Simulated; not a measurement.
# SiP (quartet): correlated methods under varied settings at distance Si1–P2 = 3.721 Å

Aim: run SiP (quartet) at one geometry under a spread of methods and options, and see what each costs and gives.

Computed with an electronic-structure code, Gaussian basis. Level: the settings change from run to run.

25 further runs of the same task are left out: 19 that didn't finish, 6 set aside as unsound or not needed.

## Step 1: The system

The geometry derives from a PBE0/def2-TZVP stationary point (not a proven minimum). One bond is set to the value named and the two fragments are kept rigid.

2 atoms, charge 0, spin multiplicity 4.

Atoms are counted from 1 here; the program's logs count them from 0.

No contacts short enough for the rule that draws bonds.

As a file:

```csv
atom,x (Å),y (Å),z (Å)
Si1,0.00000,0.00000,0.00000
P2,0.00000,0.00000,3.72100
```

## Step 2: MRCISD+Q(relaxed)(3,4)/6-31G

File in.yaml:

```yaml
crystal:
  periodic: [false, false, false]
  atoms:
    - {symbol: Si, position_ang: [0.000000, 0.000000, 0.000000]}
    - {symbol: P, position_ang: [0.000000, 0.000000, 3.721000]}
basis:
  gaussian: {orbitals: 6-31G}
magnetization: {spin_polarized: false, initial_magnetization: 3}
correlation: {method: fic_mrcisd_q_relaxed, electrons: outside_noble_gas, active_space: {window: {electrons: 3, orbitals: 4}}}
scf: {lower_state_search: light}
```

On the command line:

```sh
$ dft run in.yaml --threads 1 --pin off --events-out ev --progress --plain --max-ram 2393MiB
```

Output, cut to the lines that bear on the results:

```text
Functional definition: HF
  name "HF"
  cite "Fock, Z. Phys. 61, 126 (1930) doi:10.1007/BF01340294"
  parent pbe
[...]
280 factors; integrals over basis functions are off by at most 1.9e-4 eV
[...]
mean field -17128.42767772 eV, -629.4581070911 hartree, gradient 2.9e-6 eV, S^2 3.750000; 16 other end points of the search recorded, 0 dependent functions left out
reference -17128.42767772 eV, -629.4581070911 hartree; 16, 13 occupied and 10, 13 virtual orbitals, 280 factors
state -17128.42767772 eV, -629.4581070911 hartree
contracted CI cycle   1: correlation 0.00000000 eV, 0.0000000000 hartree, residual 6.33e0 eV
contracted CI cycle   2: correlation -1.38550910 eV, -0.0509165205 hartree, residual 1.10e0 eV
contracted CI cycle   3: correlation -1.43923773 eV, -0.0528910112 hartree, residual 3.88e-1 eV
contracted CI cycle   4: correlation -1.45008598 eV, -0.0532896770 hartree, residual 3.03e-1 eV
contracted CI cycle   5: correlation -1.45990233 eV, -0.0536504209 hartree, residual 3.02e-1 eV
contracted CI cycle   6: correlation -1.46631703 eV, -0.0538861569 hartree, residual 1.43e-1 eV
contracted CI cycle   7: correlation -1.46741711 eV, -0.0539265841 hartree, residual 7.11e-2 eV
contracted CI cycle   8: correlation -1.46781210 eV, -0.0539410996 hartree, residual 6.10e-2 eV
contracted CI cycle   9: correlation -1.46819886 eV, -0.0539553128 hartree, residual 5.66e-2 eV
contracted CI cycle  10: correlation -1.46844170 eV, -0.0539642372 hartree, residual 4.26e-2 eV
[...]
contracted CI cycle  33: correlation -1.46818332 eV, -0.0539547417 hartree, residual 9.80e-4 eV
contracted CI cycle  34: correlation -1.46818336 eV, -0.0539547435 hartree, residual 5.72e-4 eV
contracted CI cycle  35: correlation -1.46818338 eV, -0.0539547442 hartree, residual 3.88e-4 eV
contracted CI cycle  36: correlation -1.46818340 eV, -0.0539547446 hartree, residual 3.74e-4 eV
contracted CI cycle  37: correlation -1.46818341 eV, -0.0539547451 hartree, residual 4.40e-4 eV
contracted CI cycle  38: correlation -1.46818361 eV, -0.0539547525 hartree, residual 5.45e-3 eV
contracted CI cycle  39: correlation -1.46818337 eV, -0.0539547438 hartree, residual 4.11e-4 eV
contracted CI cycle  40: correlation -1.46818338 eV, -0.0539547440 hartree, residual 1.52e-4 eV
contracted CI cycle  41: correlation -1.46818338 eV, -0.0539547441 hartree, residual 8.26e-5 eV
contracted CI cycle  42: correlation -1.46818338 eV, -0.0539547441 hartree, residual 8.50e-5 eV
contracted CI cycle  43: correlation -1.46818338 eV, -0.0539547441 hartree, residual 6.21e-5 eV
state -17127.67688755 eV, -629.4305160609 hartree; corrected -17129.79501980 eV, -629.5083559856 hartree
state -17127.97759848 eV, -629.4415669839 hartree; corrected -17131.77659333 eV, -629.5811774697 hartree
the orbitals are reached from a further start. From the first start the search ends at -17128.42767772 eV, -629.4581070911 hartree
WARN: 1 active orbitals are nearly empty or full. The corrections depend on them more than the energy does, and are more stable in an active space without them
WARN: the results are in doubt because another end's mean lies 0.450 eV lower, and its corrected mean 1.739 eV higher
Total energy: -17131.77659333 eV, -629.5811774697 hartree
In doubt: another end's mean lies 0.450 eV lower, and its corrected mean 1.739 eV higher
```

Wall time 2.7 s (1 thread of Arm Neoverse V2, shared host).

From the report: 2 determinants; active occupations 1.00, 1.00, 1.00, 0.00. The program marks this result as in doubt; its last lines say why.

## Step 3: HF/6-31++G**

File in.yaml:

```yaml
crystal:
  periodic: [false, false, false]
  atoms:
    - {symbol: Si, position_ang: [0.000000, 0.000000, 0.000000]}
    - {symbol: P, position_ang: [0.000000, 0.000000, 3.721000]}
basis:
  gaussian: {orbitals: "6-31++G**"}
magnetization: {spin_polarized: false, initial_magnetization: 3}
hamiltonian: {xc: hf}
accuracy: high
output: {orbitals: {seedname: orbitals}}
```

Launched as before.

Output, cut to the lines that bear on the results:

```text
Functional definition: HF
  name "HF"
  cite "Fock, Z. Phys. 61, 126 (1930) doi:10.1007/BF01340294"
  parent pbe
[...]
705 factors; integrals over basis functions are off by at most 4.1e-9 eV
[...]
mean field -17128.52707537 eV, -629.4617598873 hartree, gradient 2.6e-8 eV, S^2 3.750000; 8 other end points of the search recorded, 0 dependent functions left out
reference -17128.52707537 eV, -629.4617598873 hartree; 16, 13 occupied and 30, 33 virtual orbitals, 705 factors
Total energy: -17128.52707537 eV, -629.4617598873 hartree
```

Run time: 2.5 s. Hardware: 1 thread of Arm Neoverse V2, shared host.

## Step 4: CCSD/6-31G

File in.yaml:

```yaml
crystal:
  periodic: [false, false, false]
  atoms:
    - {symbol: Si, position_ang: [0.000000, 0.000000, 0.000000]}
    - {symbol: P, position_ang: [0.000000, 0.000000, 3.721000]}
basis:
  gaussian: {orbitals: 6-31G}
magnetization: {spin_polarized: true, initial_magnetization: 3}
hamiltonian: {xc: {name: B3LYP}}
correlation: {method: ccsd, electrons: outside_noble_gas}
```

Launched as before.

Output, cut to the lines that bear on the results:

```text
Functional definition: B3LYP
  name "B3LYP"
  cite "Stephens, Devlin, Chabalowski & Frisch, J. Phys. Chem. 98, 11623 (1994) doi:10.1021/j100096a001"
  cite "Becke, Phys. Rev. A 38, 3098 (1988) doi:10.1103/PhysRevA.38.3098"
  cite "Lee, Yang & Parr, Phys. Rev. B 37, 785 (1988) doi:10.1103/PhysRevB.37.785"
  cite "Vosko, Wilk & Nusair, Can. J. Phys. 58, 1200 (1980) doi:10.1139/p80-159"
[...]
280 factors; integrals over basis functions are off by at most 1.9e-4 eV
[...]
mean field -17160.23424921 eV, -630.6269770339 hartree, gradient 3.7e-6 eV, S^2 4.319513; 20 other end points of the search recorded, 0 dependent functions left out
10 core orbitals not correlated: weight in the atoms' cores, before any rotation towards them, 1.000 or more for the frozen orbitals, at most 0.000 for the correlated occupied ones
reference -17129.00075412 eV, -629.4791672602 hartree; 6, 3 occupied and 10, 13 virtual orbitals, 280 factors
second order -1.03835549 eV of doubles, -0.22554921 eV of singles
cycle   1  -1.54081583 eV  change   -2.7e-1 eV  update   6.3e-2
[...]
cycle  23  -1.99191929 eV  change   -5.4e-6 eV  update   2.7e-6
Total energy: -17130.99267341 eV, -629.5523689440 hartree
```

Wall time 7.5 s (1 thread of Arm Neoverse V2, shared host).

From the report: ⟨S²⟩ of the determinant 4.320 (pure quartet: 3.75); correlation -1.9919 eV; T1 0.022; largest double amplitude 0.48. The determinant is far from a pure spin state, so its energy mixes those of several spin states (harmless only where they are near-degenerate, as at dissociation). The orbitals are Kohn-Sham ones, so correlation energy and T1 don't compare with those on Hartree-Fock orbitals.

## Step 5: NEVPT2(3,7)/def2-mTZVP

File in.yaml:

```yaml
crystal:
  periodic: [false, false, false]
  atoms:
    - {symbol: Si, position_ang: [0.000000, 0.000000, 0.000000]}
    - {symbol: P, position_ang: [0.000000, 0.000000, 3.721000]}
basis:
  gaussian: {orbitals: def2-mTZVP}
magnetization: {spin_polarized: false, initial_magnetization: 3}
correlation: {method: sc_nevpt2, electrons: valence, active_space: {window: {electrons: 3, orbitals: 7}}}
output: {forces: true}
```

The command is unchanged.

Output, cut to the lines that bear on the results:

```text
Functional definition: HF
  name "HF"
  cite "Fock, Z. Phys. 61, 126 (1930) doi:10.1007/BF01340294"
  parent pbe
[...]
356 factors; integrals over basis functions are off by at most 3.0e-4 eV
[...]
mean field -17129.49702864 eV, -629.4974050125 hartree, gradient 1.5e-6 eV, S^2 3.750000; 17 other end points of the search recorded, 0 dependent functions left out
reference -17129.49702864 eV, -629.4974050125 hartree; 16, 13 occupied and 28, 31 virtual orbitals, 356 factors
state -17129.70046036 eV, -629.5048809903 hartree
state -17129.70046036 eV, -629.5048809903 hartree; corrected -17132.46898304 eV, -629.6066223223 hartree
state -17129.19975691 eV, -629.4864804778 hartree
state -17129.19975691 eV, -629.4864804778 hartree; corrected -17132.82095530 eV, -629.6195570642 hartree
state -17129.19975691 eV, -629.4864804778 hartree; corrected -17132.82095530 eV, -629.6195570642 hartree
state -17128.85562054 eV, -629.4738336995 hartree
[...]
state -17128.85292352 eV, -629.4737345858 hartree; corrected -17131.82394202 eV, -629.5829175018 hartree
state -17129.19975691 eV, -629.4864804778 hartree; corrected -17132.82095530 eV, -629.6195570642 hartree
state -17128.83728338 eV, -629.4731598214 hartree
state -17128.83728338 eV, -629.4731598214 hartree; corrected -17131.75644012 eV, -629.5804368528 hartree
state -17129.19975691 eV, -629.4864804778 hartree; corrected -17132.82095530 eV, -629.6195570642 hartree
the orbitals are reached from a further start. From the first start the search ends at -17129.70046036 eV, -629.5048809903 hartree
[...]
WARN: the results are in doubt because another end's mean lies 0.501 eV lower, and its corrected mean 0.352 eV higher
Total energy: -17132.82095530 eV, -629.6195570642 hartree
Atom 0 at     0.000000     0.000000     0.000000 Å, force     0.000000    -0.000000     1.261804 eV/Å
Atom 1 at     0.000000     0.000000     3.721000 Å, force    -0.000000    -0.000000    -1.261804 eV/Å
Dipole moment:    -0.000000    -0.000000    -0.488244 e Å
In doubt: another end's mean lies 0.501 eV lower, and its corrected mean 0.352 eV higher
```

It took 15 s on 1 thread of Arm Neoverse V2, shared host.

From the report: 9 determinants; active occupations 1.00, 1.00, 1.00, 0.00, 0.00, 0.00, 0.00. The program marks this result as in doubt; its last lines say why.

## Step 6: CCSDT(Q)/B/def2-mTZVP

File in.yaml:

```yaml
crystal:
  periodic: [false, false, false]
  atoms:
    - {symbol: Si, position_ang: [0.000000, 0.000000, 0.000000]}
    - {symbol: P, position_ang: [0.000000, 0.000000, 3.721000]}
basis:
  gaussian: {orbitals: def2-mTZVP}
magnetization: {spin_polarized: true, initial_magnetization: 3}
hamiltonian: {xc: {name: PBE0}}
correlation: {method: ccsdt_q_b, electrons: outside_noble_gas}
accuracy: high
```

The command is unchanged.

Output, cut to the lines that bear on the results:

```text
Functional definition: PBE0
  name "PBE0"
  cite "Adamo & Barone, J. Chem. Phys. 110, 6158 (1999) doi:10.1063/1.478522"
  cite "Perdew, Burke & Ernzerhof, Phys. Rev. Lett. 77, 3865 (1996) doi:10.1103/PhysRevLett.77.3865"
  parent pbe
[...]
627 factors; integrals over basis functions are off by at most 3.6e-9 eV
[...]
mean field -17153.57648218 eV, -630.3823086084 hartree, gradient 3.0e-8 eV, S^2 4.429882; 16 other end points of the search recorded, 0 dependent functions left out
10 core orbitals not correlated: weight in the atoms' cores, before any rotation towards them, 1.000 or more for the frozen orbitals, at most 0.000 for the correlated occupied ones
reference -17130.35434309 eV, -629.5289107373 hartree; 6, 3 occupied and 28, 31 virtual orbitals, 627 factors
second order -2.86341041 eV of doubles, -0.16717363 eV of singles
cycle   1  -3.58256566 eV  change   -5.5e-1 eV  update   7.4e-2
[...]
cycle  81  -4.31148541 eV  change  -2.3e-10 eV  update  1.0e-10
perturbative correction -0.04500633 eV, -0.0016539521 hartree
WARN: these amplitudes may be one of several solutions (largest doubles amplitude 0.56, level shift 0.00 eV)
Total energy: -17134.71083483 eV, -629.6890088557 hartree
```

It took 43 s on 1 thread of Arm Neoverse V2, shared host; peak memory 0.25 GiB.

From the report: ⟨S²⟩ of the determinant 4.430 (pure quartet: 3.75); correlation -4.3565 eV; T1 0.025; largest double amplitude 0.56. The determinant is far from a pure spin state, so its energy mixes those of several spin states (harmless only where they are near-degenerate, as at dissociation). The orbitals are Kohn-Sham ones, so correlation energy and T1 don't compare with those on Hartree-Fock orbitals. The report flags that the cluster equations may have other roots.

## Step 7: CISD/def2-TZVP

File in.yaml:

```yaml
crystal:
  periodic: [false, false, false]
  atoms:
    - {symbol: Si, position_ang: [0.000000, 0.000000, 0.000000]}
    - {symbol: P, position_ang: [0.000000, 0.000000, 3.721000]}
basis:
  gaussian: {orbitals: def2-TZVP, point_charges: [{charge: 1.00, position_ang: [3.234, 0.280, -0.849]}]}
magnetization: {spin_polarized: false, initial_magnetization: 3}
correlation: {active_space: {ras: {orbitals: [3, 3, 58], electrons: 9, max_holes: 2, max_particles: 2}, fixed_orbitals: true}}
output: {forces: true}
```

Launched as before.

Output, cut to the lines that bear on the results:

```text
Functional definition: HF
  name "HF"
  cite "Fock, Z. Phys. 61, 126 (1930) doi:10.1007/BF01340294"
  parent pbe
[...]
424 factors; integrals over basis functions are off by at most 1.1e-3 eV
[...]
mean field -17130.74888135 eV, -629.5434097510 hartree, gradient 4.5e-6 eV, S^2 3.750000; 17 other end points of the search recorded, 0 dependent functions left out
reference -17130.74888135 eV, -629.5434097510 hartree; 16, 13 occupied and 58, 61 virtual orbitals, 424 factors
state -17135.60234512 eV, -629.7217712549 hartree
[...]
Total energy: -17135.60234512 eV, -629.7217712549 hartree
Atom 0 at     0.000000     0.000000     0.000000 Å, force     1.040254     0.090065    -0.094554 eV/Å
Atom 1 at     0.000000     0.000000     3.721000 Å, force     0.011263     0.000975    -0.194453 eV/Å
Dipole moment:    -0.469719    -0.040668     0.353281 e Å
```

Run time: 47 s. Hardware: 1 thread of Arm Neoverse V2, shared host; peak memory 0.88 GiB.

From the report: 410,050 determinants.

## Step 8: The runs in one table

Where basis and cores are those of an earlier FCI/6-31G run (-17131.2081 eV), and the state is the same kind, the miss against it is given. † marks a result that the program doubts.

```csv
level,correlated,functions,energy (eV),from FCI (meV),time
"MRCISD+Q(relaxed)(3,4)/6-31G †",outside noble gas,26,-17131.7766,-568.5,2.7 s
HF/6-31++G**,,46,-17128.5271,,2.5 s
CCSD/6-31G (on B3LYP orbitals),outside noble gas,26,-17130.9927,215.4,7.5 s
"NEVPT2(3,7)/def2-mTZVP †",valence,44,-17132.8210,,15 s
CCSDT(Q)/B/def2-mTZVP (on PBE0 orbitals) †,outside noble gas,44,-17134.7108,,43 s
CISD/def2-TZVP (beside a point charge),valence,74,-17135.6023,,47 s
```

## Step 9: What came out

| quantity | value |
| --- | --- |
| runs | 6 |
| quickest | HF/6-31++G**, 2.5 s |
| slowest | CISD/def2-TZVP (beside a point charge), 47 s |

**Reading.** Total energies in different bases, with other cores or another treatment of relativity can't be set against each other. CISD/def2-TZVP (beside a point charge) took 19 times as long as HF/6-31++G**; the jobs differ in more than the method. Among the correlated runs with a miss given, it spans -568 to +215 meV. Cores frozen from Kohn-Sham orbitals shift the total energy.
